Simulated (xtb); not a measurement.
xtb input (GFN2-xTB):

```bash
xtb mol.xyz --gfn 2 --sp --chrg 0 --uhf 1
```
mol.xyz:
```
10

C      0.00780358     0.53696486    -0.00372461
C      0.00985896    -0.18844531     1.29236932
C      0.01042448    -0.20636333    -1.28962507
H     -0.19667664     1.60001769    -0.01114656
H      0.17924347     0.48020137     2.13732987
H      0.18018110     0.45049265    -2.14370979
H     -0.94627277    -0.70455808     1.47473043
H      0.78002945    -0.96799317     1.31426117
H      0.78060211    -0.98613760    -1.30035846
H     -0.94562886    -0.72496020    -1.46522451
```

Output:

```
-----------------------------------------------------------
     |                   =====================                   |
     |                           x T B                           |
     |                   =====================                   |
     |                         S. Grimme                         |
     |          Mulliken Center for Theoretical Chemistry        |
     |                    University of Bonn                     |
      -----------------------------------------------------------

   xtb is free software: you can redistribute it and/or modify it under
   the terms of the GNU Lesser General Public License as published by
   the Free Software Foundation, either version 3 of the License, or
   (at your option) any later version.

   xtb is distributed in the hope that it will be useful,
   but WITHOUT ANY WARRANTY; without even the implied warranty of
   MERCHANTABILITY or FITNESS FOR A PARTICULAR PURPOSE.  See the
   GNU Lesser General Public License for more details.

   Cite this work as:
   * C. Bannwarth, E. Caldeweyher, S. Ehlert, A. Hansen, P. Pracht,
     J. Seibert, S. Spicher, S. Grimme, WIREs Comput. Mol. Sci., 2020, 11,
     e01493. DOI: 10.1002/wcms.1493

   for GFN2-xTB:
   * C. Bannwarth, S. Ehlert and S. Grimme., J. Chem. Theory Comput., 2019,
     15, 1652-1671. DOI: 10.1021/acs.jctc.8b01176
   for GFN1-xTB:
   * S. Grimme, C. Bannwarth, P. Shushkov, J. Chem. Theory Comput., 2017,
     13, 1989-2009. DOI: 10.1021/acs.jctc.7b00118
   for GFN0-xTB:
   * P. Pracht, E. Caldeweyher, S. Ehlert, S. Grimme, ChemRxiv, 2019, preprint.
     DOI: 10.26434/chemrxiv.8326202.v1
   for GFN-FF:
   * S. Spicher and S. Grimme, Angew. Chem. Int. Ed., 2020, 59, 15665-15673.
     DOI: 10.1002/anie.202004239

   for ALPB and GBSA implicit solvation:
   * S. Ehlert, M. Stahn, S. Spicher, S. Grimme, J. Chem. Theory Comput.,
     2021, 17, 4250-4261. DOI: 10.1021/acs.jctc.1c00471

   for ddCOSMO and CPCM-X implicit solvation:
   * M. Stahn, S. Ehlert, S. Grimme, J. Phys. Chem. A,
     2023, XX, XXXX-XXXX. DOI: 10.1021/acs.jpca.3c04382

   for DFT-D4:
   * E. Caldeweyher, C. Bannwarth and S. Grimme, J. Chem. Phys., 2017,
     147, 034112. DOI: 10.1063/1.4993215
   * E. Caldeweyher, S. Ehlert, A. Hansen, H. Neugebauer, S. Spicher,
     C. Bannwarth and S. Grimme, J. Chem. Phys., 2019, 150, 154122.
     DOI: 10.1063/1.5090222
   * E. Caldeweyher, J.-M. Mewes, S. Ehlert and S. Grimme, Phys. Chem. Chem. Phys.
     2020, 22, 8499-8512. DOI: 10.1039/D0CP00502A

   for sTDA-xTB:
   * S. Grimme and C. Bannwarth, J. Chem. Phys., 2016, 145, 054103.
     DOI: 10.1063/1.4959605

   in the mass-spec context:
   * V. Asgeirsson, C. Bauer and S. Grimme, Chem. Sci., 2017, 8, 4879.
[...]
 iterations                     ...        0 min,  0.001 sec ( 52.552%)
 molecular gradient             ...        0 min,  0.000 sec ( 26.582%)
 printout                       ...        0 min,  0.000 sec (  3.102%)

         :::::::::::::::::::::::::::::::::::::::::::::::::::::
         ::                     SUMMARY                     ::
         :::::::::::::::::::::::::::::::::::::::::::::::::::::
         :: total energy              -9.907481341240 Eh    ::
         :: gradient norm              0.008123811371 Eh/a0 ::
         :: HOMO-LUMO gap             10.786297594558 eV    ::
         ::.................................................::
         :: SCC energy               -10.058246758406 Eh    ::
         :: -> isotropic ES            0.002844232278 Eh    ::
         :: -> anisotropic ES          0.004022340302 Eh    ::
         :: -> anisotropic XC          0.007461329663 Eh    ::
         :: -> dispersion             -0.003488585350 Eh    ::
         :: repulsion energy           0.150765417166 Eh    ::
         :: add. restraining           0.000000000000 Eh    ::
         :: total charge               0.000000000000 e     ::
         :::::::::::::::::::::::::::::::::::::::::::::::::::::

           -------------------------------------------------
          |                Property Printout                |
           -------------------------------------------------

    * Orbital Energies and Occupations

         #    Occupation            Energy/Eh            Energy/eV
      -------------------------------------------------------------
         1        2.0000           -0.6050189             -16.4634
         2        2.0000           -0.5847595             -15.9121
         3        2.0000           -0.5407075             -14.7134
         4        2.0000           -0.4970522             -13.5255
         5        2.0000           -0.4851950             -13.2028
         6        2.0000           -0.4750314             -12.9263
         7        2.0000           -0.4597616             -12.5108
         8        2.0000           -0.4412447             -12.0069
         9        2.0000           -0.4302026             -11.7064
        10        1.0000           -0.2876572              -7.8276 (HOMO)
        11                          0.1087319               2.9587 (LUMO)
        12                          0.1411526               3.8410
        13                          0.1753953               4.7727
        14                          0.1805569               4.9132
        15                          0.1970433               5.3618
        16                          0.2031159               5.5271
Note: The following floating-point exceptions are signalling: IEEE_UNDERFLOW_FLAG IEEE_DENORMAL
normal termination of xtb
        17                          0.2140756               5.8253
        18                          0.3025265               8.2322
        19                          0.3618731               9.8471
      -------------------------------------------------------------
                  HL-Gap            0.3963891 Eh           10.7863 eV
             Fermi-level           -0.2241963 Eh           -6.1007 eV

     #   Z          covCN         q      C6AA      α(0)
     1   6 C        2.881    -0.069    29.724     8.938
     2   6 C        3.750    -0.095    22.377     6.746
     3   6 C        3.750    -0.095    22.377     6.746
     4   1 H        0.925     0.021     2.725     2.581
     5   1 H        0.924     0.035     2.513     2.479
     6   1 H        0.924     0.035     2.513     2.479
     7   1 H        0.923     0.043     2.408     2.427
     8   1 H        0.924     0.041     2.436     2.441
     9   1 H        0.924     0.041     2.436     2.441
    10   1 H        0.923     0.043     2.408     2.427

 Mol. C6AA /au·bohr⁶  :        671.868892
 Mol. C8AA /au·bohr⁸  :      14024.250568
 Mol. α(0) /au        :         39.705342

Wiberg/Mayer (AO) data.
largest (>0.10) Wiberg bond orders for each atom

 ---------------------------------------------------------------------------
     #   Z sym  total        # sym  WBO       # sym  WBO       # sym  WBO
 ---------------------------------------------------------------------------
     1   6 C    3.275 --     2 C    1.084     3 C    1.084     4 H    0.978
     2   6 C    3.997 --     1 C    1.084     5 H    0.984     8 H    0.967
                             7 H    0.944
     3   6 C    3.997 --     1 C    1.084     6 H    0.984     9 H    0.967
                            10 H    0.944
     4   1 H    1.000 --     1 C    0.978
     5   1 H    0.999 --     2 C    0.984
     6   1 H    0.999 --     3 C    0.984
     7   1 H    0.996 --     2 C    0.944
     8   1 H    0.998 --     2 C    0.967
     9   1 H    0.998 --     3 C    0.967
    10   1 H    0.996 --     3 C    0.944
 ---------------------------------------------------------------------------

Topologies differ in total number of bonds
Writing topology from bond orders to xtbtopo.mol

molecular dipole:
                 x           y           z       tot (Debye)
 q only:       -0.022      -0.143       0.001
   full:       -0.076      -0.187       0.001       0.513
molecular quadrupole (traceless):
                xx          xy          yy          xz          yz          zz
 q only:       -0.420      -0.025      -0.245      -0.000       0.006       0.665
  q+dip:       -0.905      -0.248       0.305       0.001       0.002       0.600
   full:       -0.627      -0.158      -0.016       0.001       0.005       0.643

           -------------------------------------------------
          | TOTAL ENERGY               -9.907481341240 Eh   |
          | GRADIENT NORM               0.008123811371 Eh/α |
          | HOMO-LUMO GAP              10.786297594558 eV   |
           -------------------------------------------------

------------------------------------------------------------------------
------------------------------------------------------------------------
 total:
 SCF:
```
